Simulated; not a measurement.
# AlNH (quartet): from Hartree-Fock to the top rungs at distance Al1–N2 = 6.560 Å, 6-31G, part 2 of 2

Gaussian basis; 6-31G, core rule «outside noble gas», up to 6 orbitals frozen. The steps go on from the part before.

### 11 CASSCF and MRCISD+Q, 5 electrons in 5 orbitals

in.yaml reads:

```yaml
crystal:
  periodic: [false, false, false]
  atoms:
    - {symbol: Al, position_ang: [0.000000, -0.034300, 4.493097]}
    - {symbol: N, position_ang: [0.000000, 0.490649, -2.045865]}
    - {symbol: H, position_ang: [0.000000, -0.456349, -2.447232]}
basis:
  gaussian: {orbitals: 6-31G}
magnetization: {spin_polarized: false, initial_magnetization: 3}
correlation: {method: fic_mrcisd_q, electrons: outside_noble_gas, active_space: {window: {electrons: 5, orbitals: 5}}}
```

Launch:

```console
$ dft run in.yaml --threads 1 --pin off --events-out ev --progress --plain --max-ram 2560MiB --backend cpu
```

Standard output, shortened:

```text
Functional definition: HF
  name "HF"
  cite "Fock, Z. Phys. 61, 126 (1930) doi:10.1007/BF01340294"
  parent pbe
[...]
302 factors; integrals over basis functions are off by at most 3.6e-4 eV
[...]
mean field -8076.14311545 eV, -296.7927852865 hartree, gradient 1.9e-6 eV, S^2 3.750000; 10 other end points of the search recorded, 0 dependent functions left out
reference -8076.14311545 eV, -296.7927852865 hartree; 12, 9 occupied and 12, 15 virtual orbitals, 302 factors
state -8076.80278541 eV, -296.8170277103 hartree
contracted CI cycle   1: correlation 0.00000000 eV, 0.0000000000 hartree, residual 1.03e1 eV
contracted CI cycle   2: correlation -1.92346444 eV, -0.0706860144 hartree, residual 2.31e0 eV
contracted CI cycle   3: correlation -2.02453397 eV, -0.0744002513 hartree, residual 5.16e-1 eV
[...]
state -8076.48912846 eV, -296.8055010299 hartree
contracted CI cycle   1: correlation 0.00000000 eV, 0.0000000000 hartree, residual 1.19e1 eV
contracted CI cycle   2: correlation -2.21915962 eV, -0.0815526118 hartree, residual 1.95e0 eV
contracted CI cycle   3: correlation -2.32179360 eV, -0.0853243412 hartree, residual 5.19e-1 eV
contracted CI cycle   4: correlation -2.32908092 eV, -0.0855921451 hartree, residual 1.68e-1 eV
contracted CI cycle   5: correlation -2.32975657 eV, -0.0856169748 hartree, residual 4.92e-2 eV
contracted CI cycle   6: correlation -2.32981009 eV, -0.0856189415 hartree, residual 1.12e-2 eV
contracted CI cycle   7: correlation -2.32981283 eV, -0.0856190423 hartree, residual 2.46e-3 eV
contracted CI cycle   8: correlation -2.32981296 eV, -0.0856190470 hartree, residual 5.59e-4 eV
state -8076.48912846 eV, -296.8055010299 hartree; corrected -8078.94595363 eV, -296.8957876897 hartree
state -8076.80278541 eV, -296.8170277103 hartree; corrected -8078.96017963 eV, -296.8963104853 hartree
Total energy: -8078.96017963 eV, -296.8963104853 hartree
```

Run time: 1.6 s. Hardware: 1 thread of AMD EPYC 7R13, shared host.

From the report: 17 determinants; active occupations 1.97, 1.00, 1.00, 1.00, 0.03.

### 12 CASSCF and NEVPT2, 5 electrons in 5 orbitals

Edit in.yaml of step 11 so:

```diff
@@ -9,2 +9,2 @@
 magnetization: {spin_polarized: false, initial_magnetization: 3}
-correlation: {method: fic_mrcisd_q, electrons: outside_noble_gas, active_space: {window: {electrons: 5, orbitals: 5}}}
+correlation: {method: sc_nevpt2, electrons: outside_noble_gas, active_space: {window: {electrons: 5, orbitals: 5}}}
```

The command is unchanged.

Standard output, shortened:

```text
Functional definition: HF
  name "HF"
  cite "Fock, Z. Phys. 61, 126 (1930) doi:10.1007/BF01340294"
  parent pbe
[...]
302 factors; integrals over basis functions are off by at most 3.6e-4 eV
[...]
mean field -8076.14311545 eV, -296.7927852865 hartree, gradient 1.9e-6 eV, S^2 3.750000; 10 other end points of the search recorded, 0 dependent functions left out
reference -8076.14311545 eV, -296.7927852865 hartree; 12, 9 occupied and 12, 15 virtual orbitals, 302 factors
state -8076.80278541 eV, -296.8170277103 hartree
state -8076.80278541 eV, -296.8170277103 hartree; corrected -8078.33020045 eV, -296.8731591776 hartree
state -8076.48912846 eV, -296.8055010299 hartree
state -8076.48912846 eV, -296.8055010299 hartree; corrected -8078.28972651 eV, -296.8716717877 hartree
state -8076.80278541 eV, -296.8170277103 hartree; corrected -8078.33020045 eV, -296.8731591776 hartree
Total energy: -8078.33020045 eV, -296.8731591776 hartree
```

Run time: 0.94 s. Hardware: 1 thread of AMD EPYC 7R13, shared host.

From the report: 17 determinants; active occupations 1.97, 1.00, 1.00, 1.00, 0.03.

### 13 CASSCF and MRCISD+Q, 9 electrons in 9 orbitals

Edit in.yaml of step 12 so:

```diff
@@ -9,2 +9,2 @@
 magnetization: {spin_polarized: false, initial_magnetization: 3}
-correlation: {method: sc_nevpt2, electrons: outside_noble_gas, active_space: {window: {electrons: 5, orbitals: 5}}}
+correlation: {method: fic_mrcisd_q, electrons: outside_noble_gas, active_space: {window: {electrons: 9, orbitals: 9}, shells: [{species: Al, l: s, shell: 3}, {species: Al, l: p, shell: 3}, {species: H, l: s, shell: 1}, {species: "N", l: s, shell: 2}, {species: "N", l: p, shell: 2}]}}
```

The command is unchanged.

Standard output, shortened:

```text
Functional definition: HF
  name "HF"
  cite "Fock, Z. Phys. 61, 126 (1930) doi:10.1007/BF01340294"
  parent pbe
[...]
473 factors; integrals over basis functions are off by at most 4.3e-8 eV
[...]
mean field -8076.14309060 eV, -296.7927843733 hartree, gradient 3.0e-6 eV, S^2 3.750000; 10 other end points of the search recorded, 0 dependent functions left out
reference -8076.14309060 eV, -296.7927843733 hartree; 12, 9 occupied and 12, 15 virtual orbitals, 473 factors
state -8077.51463769 eV, -296.8431877991 hartree
contracted CI cycle   1: correlation 0.00000000 eV, 0.0000000000 hartree, residual 9.60e0 eV
contracted CI cycle   2: correlation -1.31823076 eV, -0.0484440870 hartree, residual 2.05e0 eV
contracted CI cycle   3: correlation -1.38257016 eV, -0.0508085162 hartree, residual 3.97e-1 eV
contracted CI cycle   4: correlation -1.38557531 eV, -0.0509189533 hartree, residual 8.83e-2 eV
contracted CI cycle   5: correlation -1.38571468 eV, -0.0509240752 hartree, residual 1.65e-2 eV
contracted CI cycle   6: correlation -1.38571904 eV, -0.0509242355 hartree, residual 3.04e-3 eV
contracted CI cycle   7: correlation -1.38571920 eV, -0.0509242415 hartree, residual 6.95e-4 eV
state -8077.51463769 eV, -296.8431877991 hartree; corrected -8078.93532137 eV, -296.8953969614 hartree
Total energy: -8078.93532137 eV, -296.8953969614 hartree
Checks for a lower state left out: starts, orbital_swaps
```

It took 3.2 s on 1 thread of AMD EPYC 7R13, shared host; peak memory 0.34 GiB.

From the report: 3,528 determinants; active occupations 2.00, 1.97, 1.91, 1.00, 1.00, 1.00, 0.04, 0.04, 0.03.

### 14 CASSCF and NEVPT2, 9 electrons in 9 orbitals

in.yaml reads:

```yaml
crystal:
  periodic: [false, false, false]
  atoms:
    - {symbol: Al, position_ang: [0.000000, -0.034300, 4.493097]}
    - {symbol: N, position_ang: [0.000000, 0.490649, -2.045865]}
    - {symbol: H, position_ang: [0.000000, -0.456349, -2.447232]}
basis:
  gaussian: {orbitals: 6-31G}
magnetization: {spin_polarized: false, initial_magnetization: 3}
correlation: {method: sc_nevpt2, electrons: outside_noble_gas, active_space: {window: {electrons: 9, orbitals: 9}, shells: [{species: Al, l: s, shell: 3}, {species: Al, l: p, shell: 3}, {species: H, l: s, shell: 1}, {species: "N", l: s, shell: 2}, {species: "N", l: p, shell: 2}]}}
```

The command is unchanged.

Standard output, shortened:

```text
Functional definition: HF
  name "HF"
  cite "Fock, Z. Phys. 61, 126 (1930) doi:10.1007/BF01340294"
  parent pbe
[...]
473 factors; integrals over basis functions are off by at most 4.3e-8 eV
[...]
mean field -8076.14309060 eV, -296.7927843733 hartree, gradient 3.0e-6 eV, S^2 3.750000; 10 other end points of the search recorded, 0 dependent functions left out
reference -8076.14309060 eV, -296.7927843733 hartree; 12, 9 occupied and 12, 15 virtual orbitals, 473 factors
state -8077.51463769 eV, -296.8431877991 hartree
state -8077.51463769 eV, -296.8431877991 hartree; corrected -8078.56517604 eV, -296.8817943712 hartree
Total energy: -8078.56517604 eV, -296.8817943712 hartree
Checks for a lower state left out: starts, orbital_swaps
```

It took 1.9 s on 1 thread of AMD EPYC 7R13, shared host.

From the report: 3,528 determinants; active occupations 2.00, 1.97, 1.91, 1.00, 1.00, 1.00, 0.04, 0.04, 0.03.

### 15 Full CI

in.yaml reads:

```yaml
crystal:
  periodic: [false, false, false]
  atoms:
    - {symbol: Al, position_ang: [0.000000, -0.034300, 4.493097]}
    - {symbol: N, position_ang: [0.000000, 0.490649, -2.045865]}
    - {symbol: H, position_ang: [0.000000, -0.456349, -2.447232]}
basis:
  gaussian: {orbitals: 6-31G}
magnetization: {spin_polarized: false, initial_magnetization: 3}
correlation: {method: fci, electrons: outside_noble_gas}
```

Launch:

```console
$ dft run in.yaml --threads 2 --pin off --events-out ev --progress --plain --max-ram 15360MiB --backend cuda --devices 0, --max-vram 18GiB
```

Standard output, shortened:

```text
Functional definition: HF
  name "HF"
  cite "Fock, Z. Phys. 61, 126 (1930) doi:10.1007/BF01340294"
  parent pbe
[...]
473 factors; integrals over basis functions are off by at most 4.3e-8 eV
[...]
mean field -8076.14309060 eV, -296.7927843733 hartree, gradient 3.0e-6 eV, S^2 3.750000; 10 other end points of the search recorded, 0 dependent functions left out
[...]
determinant -8076.14309060 eV, -296.7927843733 hartree, with singles and doubles -8078.91710388 eV, -296.8947274811 hartree
determinant -8076.13933258 eV, -296.7926462686 hartree, with singles and doubles -8078.91336561 eV, -296.8945901019 hartree
determinant -8076.14309060 eV, -296.7927843733 hartree, with singles and doubles -8078.91740245 eV, -296.8947384530 hartree
determinant -8076.13933258 eV, -296.7926462686 hartree, with singles and doubles -8078.91366393 eV, -296.8946010649 hartree
6 core orbitals not correlated: weight in the atoms' cores, before any rotation towards them, 1.000 or more for the frozen orbitals, at most 0.000 for the correlated occupied ones
reference -8076.14309060 eV, -296.7927843733 hartree; 6, 3 occupied and 12, 15 virtual orbitals, 473 factors
state -8078.93900980 eV, -296.8955325088 hartree
Total energy: -8078.93900980 eV, -296.8955325088 hartree
```

Wall time 16 s (1 × H100 (card shared with other runs) with 2 threads of AMD EPYC 7R13, shared host); peak host memory 0.82 GiB.

From the report: 7,588,672 determinants, symmetry A''.

### 16 How many determinants matter

Natural occupations of the FCI state about the gap (report; correlated orbitals 1 to 10): 1.984, 1.966, 1.906, 0.998, 0.994, 0.994, 0.042, 0.041, 0.032, 0.012. The count of effectively unpaired electrons, Σ n²(2 − n)², is 3.06; a single determinant of this spin has 3.

### 17 All levels against the top one

The yardstick is full CI for this spin, exact in this basis with these frozen cores. Rows without a time come out of other runs: HF, MP2 and CCSD of CCSD(T), CCSDT of CCSDT(Q), CASSCF and MRCISD of the multireference runs.

Differences are taken before rounding.

```
          method  energy from the lowest RHF (meV)  from FCI (meV)        time
             RHF                               0.0         +2795.9            
             UHF                            -124.2         +2671.7            
            RMP2                           -2068.5          +727.4            
            UMP2                           -2099.0          +696.9            
            CISD                           -2634.2          +161.7      0.76 s
           RCCSD                           -2774.4           +21.5            
           UCCSD                           -2775.4           +20.5            
        RCCSD(T)                           -2788.9            +7.0       1.3 s
        UCCSD(T)                           -2789.9            +6.0       1.8 s
         BCCD(T)                           -2788.8            +7.1       1.2 s
          RCCSDT                           -2793.2            +2.7            
          UCCSDT                           -2794.2            +1.7            
       RCCSDT(Q)                           -2795.5            +0.4         8 s
       UCCSDT(Q)                           -2796.5            -0.7       7.5 s
         RCCSDTQ                           -2796.0            -0.1  47 s (GPU)
         UCCSDTQ                           -2797.0            -1.1  59 s (GPU)
     CASSCF pair                            -659.7         +2136.2            
     NEVPT2 pair                           -2187.1          +608.8      0.94 s
     MRCISD pair                           -2689.2          +106.7            
   MRCISD+Q pair                           -2817.1           -21.2       1.6 s
  CASSCF valence                           -1371.5         +1424.4            
  NEVPT2 valence                           -2422.1          +373.8       1.9 s
  MRCISD valence                           -2757.2           +38.7            
MRCISD+Q valence                           -2792.2            +3.7       3.2 s
             FCI                           -2795.9               0  16 s (GPU)
```

Some runs used a GPU and others CPU threads alone; cost is compared among the CPU runs only.

Among the levels timed on like hardware, those that no quicker one beats, quickest first: CISD (0.76 s, +161.7 meV); BCCD(T) (1.2 s, +7.1 meV); RCCSD(T) (1.3 s, +7.0 meV); UCCSD(T) (1.8 s, +6.0 meV); MRCISD+Q valence (3.2 s, +3.7 meV); UCCSDT(Q) (7.5 s, -0.7 meV); RCCSDT(Q) (8 s, +0.4 meV).

### 18 Outcome

What follows sums up all 2 parts.

```
                         quantity                                                                                                                                               value
         FCI below the RHF energy                                                                                                                                          -2.7959 eV
                    RMP2 from FCI                                                                                                                                          +727.4 meV
                    UMP2 from FCI                                                                                                                                          +696.9 meV
                   RCCSD from FCI                                                                                                                                           +21.5 meV
                RCCSD(T) from FCI                                                                                                                                            +7.0 meV
                UCCSD(T) from FCI                                                                                                                                            +6.0 meV
               RCCSDT(Q) from FCI                                                                                                                                            +0.4 meV
               UCCSDT(Q) from FCI                                                                                                                                            -0.7 meV
             NEVPT2 pair from FCI                                                                                                                                          +608.8 meV
           MRCISD+Q pair from FCI                                                                                                                                           -21.2 meV
          NEVPT2 valence from FCI                                                                                                                                          +373.8 meV
levels within 1 kcal/mol (43 meV)  RCCSD, UCCSD, RCCSD(T), UCCSD(T), BCCD(T), RCCSDT, UCCSDT, RCCSDT(Q), UCCSDT(Q), RCCSDTQ, UCCSDTQ, MRCISD+Q pair, MRCISD valence, MRCISD+Q valence
                    T1 diagnostic                                                                                                                                               0.015
   effectively unpaired electrons                                                                                                                                                3.06
```

In words: RCCSD(T) misses by +7.0 meV, 0.2 % of the correlation energy. MRCISD+Q pair falls below full CI: the +Q correction isn't variational, and the cores differ from full CI's. One determinant dominates. Of the multireference levels listed MRCISD+Q valence comes nearest in total energy (+3.7 meV), which doesn't show that its space is the better one. These misses are within one basis, not against nature; the frozen cores of restricted and unrestricted runs differ, which can shift their rows.

RCCSDT(Q) reaches 0.4 meV from the reference in 8 s; the quickest level in the cost chart, CISD, takes 0.76 s and misses by 161.7 meV.
